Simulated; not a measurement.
How well does each level of theory give the Born effective charge (magnitude) of rock-salt CaO?

Reference value: 2.26 e (measured, temperature not stated, no zero-point or thermal correction, magnitude, sources range from 2.26 to 2.30; as tabulated in Posternak et al. (1997), arXiv:cond-mat/9702086).

```
level (code)     value (e)  cell (Å³/atom)  difference (%)
---------------  ---------  --------------  --------------
LDA          2.37           13.04            +4.9
PBE          2.35           14.09            +4.0
PBEsol       2.36           13.54            +4.4
r²SCAN       2.33           13.78            +3.1
```

Nearest, and alike: r²SCAN (+3.1 %), PBE (+4.0 %). Within 10 %: LDA, PBE, PBEsol, r²SCAN. All 4 levels lie above the reference.

The reference has no zero-point or thermal correction, while the calculations are for a static lattice, so the differences are not the levels' errors alone.  Each level is taken at its own relaxed cell. Cutoffs differ between the levels. The program's density-functional and Hartree–Fock values are scalar-relativistic unless marked +SOC, with PAW data made under PBE.

Differences are worked out from the printed values.

The program is a first-principles code.
